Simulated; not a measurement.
# AlH₂ (doublet): one geometry, many settings

What do other methods and options give for AlH₂ (doublet) at this geometry, and how long do they take?

Method: the settings change from run to run; program: unnamed code, Gaussian basis.

9 further runs of the same task are left out: 4 that didn't finish, 5 set aside as unsound or not needed.

## 1. What is computed

The geometry is a PBE0/def2-TZVPD stationary point (not a proven minimum) of the parent state, kept for this charge and spin.

3 atoms, charge 0, spin multiplicity 2.

Atoms are counted from 1 here; the program's logs count them from 0.

Bond lengths: Al1–H2 1.697 Å, Al1–H3 1.697 Å. Angles: H2–Al1–H3 93.2°.

## 2. MRCISD+Q(1,8)/def2-SVP

in.yaml reads:

```yaml
crystal:
  periodic: [false, false, false]
  atoms:
    - {symbol: Al, position_ang: [0.000000, -0.081048, 0.000000]}
    - {symbol: H, position_ang: [0.000000, 1.084792, -1.232881]}
    - {symbol: H, position_ang: [0.000000, 1.084792, 1.232880]}
basis:
  gaussian: {orbitals: def2-SVP}
magnetization: {spin_polarized: false, initial_magnetization: 1}
correlation: {method: fic_mrcisd_q, electrons: outside_noble_gas, active_space: {window: {electrons: 1, orbitals: 8}}}
accuracy: high
```

Command:

```sh
$ dft run in.yaml --threads 1 --pin off --events-out ev --progress --plain --max-ram 2393MiB
```

Output, shortened:

```text
Functional definition: HF
  name "HF"
  cite "Fock, Z. Phys. 61, 126 (1930) doi:10.1007/BF01340294"
  parent pbe
[...]
500 factors; integrals over basis functions are off by at most 8.7e-9 eV
[...]
mean field -6610.46420531 eV, -242.9300788117 hartree, gradient 2.8e-8 eV, S^2 0.750000; 0 other end points of the search recorded, 0 dependent functions left out
reference -6610.46420531 eV, -242.9300788117 hartree; 8, 7 occupied and 20, 21 virtual orbitals, 500 factors
state -6610.46420531 eV, -242.9300788117 hartree
contracted CI cycle   1: correlation 0.00000000 eV, 0.0000000000 hartree, residual 1.00e1 eV
contracted CI cycle   2: correlation -1.91848100 eV, -0.0705028765 hartree, residual 1.71e0 eV
contracted CI cycle   3: correlation -1.99313141 eV, -0.0732462283 hartree, residual 4.36e-1 eV
contracted CI cycle   4: correlation -1.99902226 eV, -0.0734627130 hartree, residual 1.45e-1 eV
contracted CI cycle   5: correlation -1.99954643 eV, -0.0734819761 hartree, residual 4.85e-2 eV
contracted CI cycle   6: correlation -1.99961117 eV, -0.0734843552 hartree, residual 1.85e-2 eV
contracted CI cycle   7: correlation -1.99961850 eV, -0.0734846244 hartree, residual 5.54e-3 eV
contracted CI cycle   8: correlation -1.99961921 eV, -0.0734846506 hartree, residual 1.63e-3 eV
contracted CI cycle   9: correlation -1.99961927 eV, -0.0734846528 hartree, residual 3.90e-4 eV
contracted CI cycle  10: correlation -1.99961927 eV, -0.0734846529 hartree, residual 9.81e-5 eV
contracted CI cycle  11: correlation -1.99961927 eV, -0.0734846529 hartree, residual 3.00e-5 eV
contracted CI cycle  12: correlation -1.99961927 eV, -0.0734846529 hartree, residual 7.95e-6 eV
contracted CI cycle  13: correlation -1.99961927 eV, -0.0734846529 hartree, residual 2.28e-6 eV
contracted CI cycle  14: correlation -1.99961927 eV, -0.0734846529 hartree, residual 5.42e-7 eV
state -6610.46420531 eV, -242.9300788117 hartree; corrected -6612.57820247 eV, -243.0077667743 hartree
WARN: 7 active orbitals are nearly empty or full. The corrections depend on them more than the energy does, and are more stable in an active space without them
Total energy: -6612.57820247 eV, -243.0077667743 hartree
```

It took 6 s on 1 thread of Intel Xeon at 2.50GHz, shared host.

From the report: 4 determinants; active occupations 1.00, 0.00, 0.00, 0.00, 0.00, 0.00, 0.00, 0.00. The report marks this result as in doubt.

## 3. NEVPT2(5,3)/def2-SVPD

in.yaml reads:

```yaml
crystal:
  periodic: [false, false, false]
  atoms:
    - {symbol: Al, position_ang: [0.000000, -0.081048, 0.000000]}
    - {symbol: H, position_ang: [0.000000, 1.084792, -1.232881]}
    - {symbol: H, position_ang: [0.000000, 1.084792, 1.232880]}
basis:
  gaussian: {orbitals: def2-SVPD}
magnetization: {spin_polarized: false, initial_magnetization: 1}
correlation: {method: sc_nevpt2, electrons: valence, active_space: {window: {electrons: 5, orbitals: 3}, states: [{multiplicity: 2, weights: [1, 0.5]}]}}
```

Launched as before.

Output:

```text
Functional definition: HF
  name "HF"
  cite "Fock, Z. Phys. 61, 126 (1930) doi:10.1007/BF01340294"
  parent pbe
  exchange = exact_x
  correlation = 0
622 factors; integrals over basis functions are off by at most 1.7e-7 eV
mean field evaluation 1: about -6609.8406 eV, gradient 7.3e0 eV
mean field evaluation 2: about -6609.8414 eV, gradient 7.3e0 eV
mean field evaluation 4: about -6610.5227 eV, gradient 7.4e-1 eV
mean field evaluation 8: about -6610.5341 eV, gradient 3.1e-4 eV
mean field -6610.53408299 eV, -242.9326467691 hartree, gradient 2.8e-6 eV, S^2 0.750000; 0 other end points of the search recorded, 0 dependent functions left out
reference -6610.53408299 eV, -242.9326467691 hartree; 8, 7 occupied and 32, 33 virtual orbitals, 622 factors
state -6610.37777541 eV, -242.9269025715 hartree
state -6606.59044973 eV, -242.7877209196 hartree
state -6610.37777541 eV, -242.9269025715 hartree; corrected -6611.88696417 eV, -242.9823642354 hartree
state -6606.59044973 eV, -242.7877209196 hartree; corrected -6608.69711645 eV, -242.8651394936 hartree
Total energy: -6610.82368160 eV, -242.9432893215 hartree
```

It took 1.9 s on 1 thread of Intel Xeon at 2.50GHz, shared host.

From the report: 2 determinants; active occupations (of the averaged states) 2.00, 1.67, 1.33.

## 4. MP2 on UHF/6-31G

in.yaml reads:

```yaml
crystal:
  periodic: [false, false, false]
  atoms:
    - {symbol: Al, position_ang: [0.000000, -0.081048, 0.000000]}
    - {symbol: H, position_ang: [0.000000, 1.084792, -1.232881]}
    - {symbol: H, position_ang: [0.000000, 1.084792, 1.232880]}
basis:
  gaussian: {orbitals: 6-31G}
magnetization: {spin_polarized: true, initial_magnetization: 1}
correlation: {method: mp2, electrons: outside_noble_gas}
output: {forces: true}
```

Launched as before.

Output, shortened:

```text
Functional definition: HF
  name "HF"
  cite "Fock, Z. Phys. 61, 126 (1930) doi:10.1007/BF01340294"
  parent pbe
[...]
202 factors; integrals over basis functions are off by at most 1.5e-4 eV
[...]
mean field -6611.74229118 eV, -242.9770476008 hartree, gradient 8.3e-7 eV, S^2 0.753170; 0 other end points of the search recorded, 0 dependent functions left out
5 core orbitals not correlated: weight in the atoms' cores, before any rotation towards them, 1.000 or more for the frozen orbitals, at most 0.000 for the correlated occupied ones
reference -6611.74229118 eV, -242.9770476008 hartree; 3, 2 occupied and 9, 10 virtual orbitals, 202 factors
second order -0.84780813 eV of doubles, -0.00000000 eV of singles
[...]
Total energy: -6612.59009931 eV, -243.0082039750 hartree
Atom 0 at     0.000000    -0.081048     0.000000 Å, force     0.000000     1.875153    -0.000000 eV/Å
Atom 1 at     0.000000     1.084792    -1.232881 Å, force     0.000000    -0.937576    -0.102871 eV/Å
Atom 2 at     0.000000     1.084792     1.232880 Å, force     0.000000    -0.937576     0.102871 eV/Å
Dipole moment:    -0.000000    -0.399256     0.000000 e Å
```

Run time: 0.99 s. Hardware: 1 thread of Intel Xeon at 2.50GHz, shared host.

From the report: ⟨S²⟩ of the determinant 0.753 (pure doublet: 0.75).

## 5. BCCD(T) on ROHF/6-31G*

in.yaml reads:

```yaml
crystal:
  periodic: [false, false, false]
  atoms:
    - {symbol: Al, position_ang: [0.000000, -0.081048, 0.000000]}
    - {symbol: H, position_ang: [0.000000, 1.084792, -1.232881]}
    - {symbol: H, position_ang: [0.000000, 1.084792, 1.232880]}
basis:
  gaussian: {orbitals: "6-31G*"}
magnetization: {spin_polarized: false, initial_magnetization: 1}
correlation: {method: bccd_t, electrons: outside_noble_gas}
```

Launched as before.

Output, shortened:

```text
Functional definition: HF
  name "HF"
  cite "Fock, Z. Phys. 61, 126 (1930) doi:10.1007/BF01340294"
  parent pbe
[...]
229 factors; integrals over basis functions are off by at most 5.6e-4 eV
[...]
mean field -6612.18857290 eV, -242.9934481515 hartree, gradient 2.7e-6 eV, S^2 0.750000; 1 other end points of the search recorded, 0 dependent functions left out
determinant -6612.18857290 eV, -242.9934481515 hartree, with singles and doubles -6613.81016892 eV, -243.0530407063 hartree
determinant -6609.36917211 eV, -242.8898370838 hartree, with singles and doubles -6611.51653184 eV, -242.9687510982 hartree
5 core orbitals not correlated: weight in the atoms' cores, before any rotation towards them, 1.000 or more for the frozen orbitals, at most 0.000 for the correlated occupied ones
reference -6612.18857290 eV, -242.9934481515 hartree; 3, 2 occupied and 15, 16 virtual orbitals, 229 factors
second order -1.12304193 eV of doubles, -0.01523422 eV of singles
cycle   1  -1.62227097 eV  change   -6.7e-4 eV  update   6.2e-3
[...]
cycle   8  -1.61962395 eV  change   -1.4e-6 eV  update   2.9e-6
perturbative correction -0.03420350 eV, -0.0012569556 hartree
Total energy: -6613.84240035 eV, -243.0542251894 hartree
```

Run time: 1.9 s. Hardware: 1 thread of Intel Xeon at 2.50GHz, shared host.

From the report: correlation -1.6538 eV; largest double amplitude 0.04.

## 6. BCCD on ROHF/cc-pVTZ-DK

in.yaml: that of step 5 with these lines changed.

```diff
@@ -7,4 +7,4 @@
 basis:
-  gaussian: {orbitals: "6-31G*"}
+  gaussian: {orbitals: cc-pVTZ-DK}
 magnetization: {spin_polarized: false, initial_magnetization: 1}
-correlation: {method: bccd_t, electrons: outside_noble_gas}
+correlation: {method: bccd, electrons: outside_noble_gas}
```

Launched as before.

Output, shortened:

```text
Functional definition: HF
  name "HF"
  cite "Fock, Z. Phys. 61, 126 (1930) doi:10.1007/BF01340294"
  parent pbe
[...]
367 factors; integrals over basis functions are off by at most 6.7e-4 eV
[...]
mean field -6624.73750632 eV, -243.4546129488 hartree, gradient 7.9e-7 eV, S^2 0.750000; 2 other end points of the search recorded, 0 dependent functions left out
[...]
determinant -6624.73750632 eV, -243.4546129488 hartree, with singles and doubles -6627.27026377 eV, -243.5476900684 hartree
determinant -6621.91684132 eV, -243.3509554222 hartree, with singles and doubles -6624.90153965 eV, -243.4606410625 hartree
determinant -6621.24998288 eV, -243.3264488266 hartree, with singles and doubles -6624.45537534 eV, -243.4442448268 hartree
5 core orbitals not correlated: weight in the atoms' cores, before any rotation towards them, 1.000 or more for the frozen orbitals, at most 0.000 for the correlated occupied ones
reference -6624.73750632 eV, -243.4546129488 hartree; 3, 2 occupied and 54, 55 virtual orbitals, 367 factors
second order -1.88691039 eV of doubles, -0.01721617 eV of singles
cycle   1  -2.44551707 eV  change   -1.6e-1 eV  update   1.9e-2
[...]
cycle   9  -2.45241222 eV  change    1.7e-6 eV  update   6.0e-6
Total energy: -6627.18991853 eV, -243.5447374355 hartree
Relativity: scalar
```

It took 8 s on 1 thread of Intel Xeon at 2.50GHz, shared host.

From the report: correlation -2.4524 eV; largest double amplitude 0.04.

## 7. CASCI(1,8)/def2-SVP

in.yaml: that of step 6 with these lines changed.

```diff
@@ -7,4 +7,4 @@
 basis:
-  gaussian: {orbitals: cc-pVTZ-DK}
+  gaussian: {orbitals: def2-SVP}
 magnetization: {spin_polarized: false, initial_magnetization: 1}
-correlation: {method: bccd, electrons: outside_noble_gas}
+correlation: {active_space: {window: {electrons: 1, orbitals: 8}, fixed_orbitals: true}}
```

Launched as before.

Output:

```text
Functional definition: HF
  name "HF"
  cite "Fock, Z. Phys. 61, 126 (1930) doi:10.1007/BF01340294"
  parent pbe
  exchange = exact_x
  correlation = 0
264 factors; integrals over basis functions are off by at most 7.7e-4 eV
mean field evaluation 1: about -6609.8521 eV, gradient 7.2e0 eV
mean field evaluation 2: about -6609.8537 eV, gradient 7.2e0 eV
mean field evaluation 4: about -6610.4565 eV, gradient 6.2e-1 eV
mean field evaluation 8: about -6610.4642 eV, gradient 6.2e-4 eV
mean field -6610.46419117 eV, -242.9300782920 hartree, gradient 3.0e-6 eV, S^2 0.750000; 0 other end points of the search recorded, 0 dependent functions left out
reference -6610.46419117 eV, -242.9300782920 hartree; 8, 7 occupied and 20, 21 virtual orbitals, 264 factors
state -6610.46419117 eV, -242.9300782920 hartree
Total energy: -6610.46419117 eV, -242.9300782920 hartree
```

It took 0.6 s on 1 thread of Intel Xeon at 2.50GHz, shared host.

From the report: 4 determinants; active occupations 1.00, 0.00, 0.00, 0.00, 0.00, 0.00, 0.00, 0.00. 

## 8. CCSD(T) on ROHF/cc-pVDZ

in.yaml: that of step 7 with these lines changed.

```diff
@@ -7,4 +7,5 @@
 basis:
-  gaussian: {orbitals: def2-SVP}
+  gaussian: {orbitals: cc-pVDZ}
 magnetization: {spin_polarized: false, initial_magnetization: 1}
-correlation: {active_space: {window: {electrons: 1, orbitals: 8}, fixed_orbitals: true}}
+correlation: {method: ccsd_t, electrons: valence}
+accuracy: high
```

The command is unchanged.

Output, shortened:

```text
Functional definition: HF
  name "HF"
  cite "Fock, Z. Phys. 61, 126 (1930) doi:10.1007/BF01340294"
  parent pbe
[...]
556 factors; integrals over basis functions are off by at most 2.8e-9 eV
[...]
mean field -6612.62920211 eV, -243.0096409763 hartree, gradient 3.2e-8 eV, S^2 0.750000; 2 other end points of the search recorded, 0 dependent functions left out
[...]
determinant -6612.62920211 eV, -243.0096409763 hartree, with singles and doubles -6614.75324892 eV, -243.0876982570 hartree
determinant -6609.81416522 eV, -242.9061902788 hartree, with singles and doubles -6612.38986301 eV, -243.0008454269 hartree
determinant -6609.14833730 eV, -242.8817215542 hartree, with singles and doubles -6611.95120005 eV, -242.9847248602 hartree
5 core orbitals not correlated: weight in the atoms' cores, before any rotation towards them, 1.000 or more for the frozen orbitals, at most 0.000 for the correlated occupied ones
reference -6612.62920211 eV, -243.0096409763 hartree; 3, 2 occupied and 20, 21 virtual orbitals, 556 factors
second order -1.54753556 eV of doubles, -0.01681423 eV of singles
cycle   1  -2.12425133 eV  change   -2.0e-4 eV  update   3.9e-4
[...]
cycle  17  -2.12448241 eV  change  -1.9e-10 eV  update  3.1e-10
perturbative correction -0.03672313 eV, -0.0013495502 hartree
Total energy: -6614.79040765 eV, -243.0890638150 hartree
```

Run time: 3.6 s. Hardware: 1 thread of Intel Xeon at 2.50GHz, shared host.

From the report: correlation -2.1612 eV; T1 0.025; largest double amplitude 0.04.

## 9. CCSD(T) on UHF/def2-SVP

in.yaml: that of step 8 with these lines changed.

```diff
@@ -7,5 +7,4 @@
 basis:
-  gaussian: {orbitals: cc-pVDZ}
-magnetization: {spin_polarized: false, initial_magnetization: 1}
+  gaussian: {orbitals: def2-SVP}
+magnetization: {spin_polarized: true, initial_magnetization: 1}
 correlation: {method: ccsd_t, electrons: valence}
-accuracy: high
```

The command is unchanged.

Output, shortened:

```text
Functional definition: HF
  name "HF"
  cite "Fock, Z. Phys. 61, 126 (1930) doi:10.1007/BF01340294"
  parent pbe
[...]
264 factors; integrals over basis functions are off by at most 7.7e-4 eV
[...]
mean field -6610.49458325 eV, -242.9311951802 hartree, gradient 2.3e-6 eV, S^2 0.755589; 2 other end points of the search recorded, 0 dependent functions left out
determinant -6610.49458325 eV, -242.9311951802 hartree, with singles and doubles -6612.51682625 eV, -243.0055112397 hartree
determinant -6607.86581960 eV, -242.8345898979 hartree, with singles and doubles -6610.14767127 eV, -242.9184464001 hartree
determinant -6607.29783137 eV, -242.8137167154 hartree, with singles and doubles -6609.64333502 eV, -242.8999123847 hartree
5 core orbitals not correlated: weight in the atoms' cores, before any rotation towards them, 1.000 or more for the frozen orbitals, at most 0.000 for the correlated occupied ones
reference -6610.49458325 eV, -242.9311951802 hartree; 3, 2 occupied and 20, 21 virtual orbitals, 264 factors
second order -1.50487355 eV of doubles, -0.00000000 eV of singles
cycle   1  -2.02237267 eV  change   -1.3e-4 eV  update   3.7e-4
[...]
cycle   7  -2.02255327 eV  change   -8.4e-7 eV  update   3.3e-7
perturbative correction -0.03343389 eV, -0.0012286727 hartree
Total energy: -6612.55057040 eV, -243.0067513145 hartree
```

Run time: 2.4 s. Hardware: 1 thread of Intel Xeon at 2.50GHz, shared host.

From the report: ⟨S²⟩ of the determinant 0.756 (pure doublet: 0.75); correlation -2.0560 eV; T1 0.017; largest double amplitude 0.04.

## 10. FCI/6-31G

in.yaml reads:

```yaml
crystal:
  periodic: [false, false, false]
  atoms:
    - {symbol: Al, position_ang: [0.000000, -0.081048, 0.000000]}
    - {symbol: H, position_ang: [0.000000, 1.084792, -1.232881]}
    - {symbol: H, position_ang: [0.000000, 1.084792, 1.232880]}
basis:
  gaussian: {orbitals: 6-31G}
magnetization: {spin_polarized: false, initial_magnetization: 1}
correlation: {method: fci, electrons: outside_noble_gas}
accuracy: high
output: {forces: true}
```

Same command.

Output, shortened:

```text
Functional definition: HF
  name "HF"
  cite "Fock, Z. Phys. 61, 126 (1930) doi:10.1007/BF01340294"
  parent pbe
[...]
353 factors; integrals over basis functions are off by at most 3.0e-9 eV
[...]
mean field -6611.72483490 eV, -242.9764060946 hartree, gradient 2.2e-8 eV, S^2 0.750000; 0 other end points of the search recorded, 0 dependent functions left out
[...]
5 core orbitals not correlated: weight in the atoms' cores, before any rotation towards them, 1.000 or more for the frozen orbitals, at most 0.000 for the correlated occupied ones
reference -6611.72483490 eV, -242.9764060946 hartree; 3, 2 occupied and 9, 10 virtual orbitals, 353 factors
state -6613.05246523 eV, -243.0251956093 hartree
[...]
Total energy: -6613.05246523 eV, -243.0251956093 hartree
Atom 0 at     0.000000    -0.081048     0.000000 Å, force     0.000000     1.479158    -0.000000 eV/Å
Atom 1 at     0.000000     1.084792    -1.232881 Å, force    -0.000000    -0.739579    -0.248169 eV/Å
Atom 2 at     0.000000     1.084792     1.232880 Å, force    -0.000000    -0.739579     0.248169 eV/Å
Dipole moment:    -0.000000    -0.346947     0.000000 e Å
```

Wall time 2.2 s (1 thread of Intel Xeon at 2.50GHz, shared host).

From the report: 3,884 determinants, symmetry A1.

## 11. The runs in one table

 † marks a result that the program doubts.

```csv
level,correlated,functions,energy (eV),time
"MRCISD+Q(1,8)/def2-SVP †",outside noble gas,28,-6612.5782,6 s
"NEVPT2(5,3)/def2-SVPD (mean of several states)",valence,40,-6610.8237,1.9 s
MP2 on UHF/6-31G,outside noble gas,17,-6612.5901,0.99 s
BCCD(T) on ROHF/6-31G*,outside noble gas,23,-6613.8424,1.9 s
BCCD on ROHF/cc-pVTZ-DK,outside noble gas,62,-6627.1899,8 s
"CASCI(1,8)/def2-SVP",,28,-6610.4642,0.6 s
CCSD(T) on ROHF/cc-pVDZ,valence,28,-6614.7904,3.6 s
CCSD(T) on UHF/def2-SVP,valence,28,-6612.5506,2.4 s
FCI/6-31G,outside noble gas,17,-6613.0525,2.2 s
```

## 12. Summary of results

| quantity | value |
| --- | --- |
| runs | 9 |
| quickest | CASCI(1,8)/def2-SVP, 0.6 s |
| slowest | BCCD on ROHF/cc-pVTZ-DK, 8 s |

In words: Total energies in different bases, with other cores or another treatment of relativity can't be set against each other. BCCD on ROHF/cc-pVTZ-DK took 13 times as long as CASCI(1,8)/def2-SVP; the jobs differ in more than the method.
